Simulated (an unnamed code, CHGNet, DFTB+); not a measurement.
**bcc Cs, equilibrium lattice constant a**

Reference value: 6.039 Å (measured, low-temperature or extrapolated to 0 K; zero-point anharmonic expansion removed; as tabulated in Csonka et al. (2009), arXiv:0903.4037).

Question: What do GFN1-xTB, CHGNet 0.3.0, LDA, BLYP, PBE, revPBE, rVV10, r²SCAN, r²SCAN-D4, r²SCAN+rVV10, HSE06 give, and how far is each from the reference?

Answer: 
```json
[
 {"level (code)": "GFN1-xTB (DFTB+)", "value (Å)": "6.158", "error (%)": "+1.97"},
 {"level (code)": "CHGNet 0.3.0 (CHGNet)", "value (Å)": "6.016", "error (%)": "-0.38"},
 {"level (code)": "LDA (unnamed code)", "value (Å)": "5.766", "error (%)": "-4.52"},
 {"level (code)": "BLYP (unnamed code)", "value (Å)": "6.290", "error (%)": "+4.16"},
 {"level (code)": "PBE (unnamed code)", "value (Å)": "6.162", "error (%)": "+2.04"},
 {"level (code)": "revPBE (unnamed code)", "value (Å)": "6.370", "error (%)": "+5.48"},
 {"level (code)": "rVV10 (unnamed code)", "value (Å)": "5.852", "error (%)": "-3.10"},
 {"level (code)": "r²SCAN (unnamed code)", "value (Å)": "6.273", "error (%)": "+3.87"},
 {"level (code)": "r²SCAN-D4 (unnamed code)", "value (Å)": "6.249", "error (%)": "+3.48"},
 {"level (code)": "r²SCAN+rVV10 (unnamed code)", "value (Å)": "6.169", "error (%)": "+2.15"},
 {"level (code)": "HSE06 (unnamed code)", "value (Å)": "6.247", "error (%)": "+3.44"}
]
```

Of these levels CHGNet 0.3.0 (-0.38 %) comes nearest. Farthest off: revPBE (+5.48 %). Of these only CHGNet 0.3.0 lands within 0.5 %. All levels were run on the same bcc structure.

GFN1-xTB: the method was fitted mainly to molecules. Cutoffs and k meshes differ between the levels. The unnamed code's density-functional and Hartree–Fock values are scalar-relativistic unless marked +SOC, with PAW data made under PBE.

Machine-learned potentials (CHGNet 0.3.0) are trained on DFT data, which may include these solids. CHGNet's data are PBE and PBE+U, and PBE itself gives 6.162 Å here, so its closeness to the measured value is fortuitous.

Differences are worked out from the printed values.

The unnamed code is a first-principles code.
